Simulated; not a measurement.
**SiCN (quartet): trial inputs and their diagnosis at distance N2–Si3 = 5.698 Å**

2 inputs are run for SiCN (quartet) as typed; the log has to tell whether the result can be used and what must change.

Computed with an electronic-structure code, Gaussian basis. Level: the settings change from run to run.

## (1) The system

The geometry derives from a PBE0/def2-TZVP stationary point (not a proven minimum). One bond is set to the value named and the two fragments are kept rigid.

3 atoms, charge 0, spin multiplicity 4.

Atoms are counted from 1 here; the program's logs count them from 0.

Bond lengths: C1–N2 1.181 Å.

## (2) Input 1

in.yaml reads:

```yaml
crystal:
  periodic: [false, false, false]
  atoms:
    - {symbol: C, position_ang: [0.000000, 0.000000, -2.686733]}
    - {symbol: N, position_ang: [0.000000, 0.000000, -1.505633]}
    - {symbol: Si, position_ang: [0.000000, 0.000000, 4.192367]}
basis:
  gaussian: {orbitals: STO-3G}
magnetization: {spin_polarized: false, initial_magnetization: 3}
hamiltonian: {pseudopotentials: {relativity: none}}
correlation: {method: ccsd_t, frozen_orbitals: {C: 9}}
```

On the command line:

```
> dft run in.yaml --threads 1 --pin off --events-out ev --progress --plain --max-ram 2393MiB
```

What it wrote:

```text
Functional definition: HF
  name "HF"
  cite "Fock, Z. Phys. 61, 126 (1930) doi:10.1007/BF01340294"
  parent pbe
  exchange = exact_x
  correlation = 0
Error: "frozen_orbitals" has no count for N
```

It took 0.03 s on 1 thread of Intel Xeon 6975P-C, shared host.

Diagnosis: The run was refused. The frozen-orbital counts are incomplete or too large. Cure: leave frozen_orbitals out, or give each element a count that its core has.

## (3) Input 2

in.yaml reads:

```yaml
crystal:
  periodic: [false, false, false]
  atoms:
    - {symbol: C, position_ang: [0.000000, 0.000000, -2.686733]}
    - {symbol: N, position_ang: [0.000000, 0.000000, -1.505633]}
    - {symbol: Si, position_ang: [0.000000, 0.000000, 4.192367]}
basis:
  gaussian: {orbitals: def2-SVP}
magnetization: {spin_polarized: false, initial_magnetization: 3}
correlation: {active_space: {window: {electrons: 5, orbitals: 5}, states: [{multiplicity: 4, weights: [1, 1]}], root: 5}}
accuracy: high
scf: {lower_state_search: full}
```

Launched as before.

What it wrote:

```text
Error: the active space averages no state 5, counted from zero
```

Wall time 0.03 s (1 thread of Intel Xeon 6975P-C, shared host).

Diagnosis: The run was refused. The root asked for lies beyond the states averaged. Fix: average more states or name a lower root.

## (4) How the runs ended

```
input                   level    ended                                                  cause    time
    1  CCSD(T) on ROHF/STO-3G  refused  the frozen-orbital counts are incomplete or too large  0.03 s
    2    CASSCF(5,5)/def2-SVP  refused     the root asked for lies beyond the states averaged  0.03 s
```

2 refused.
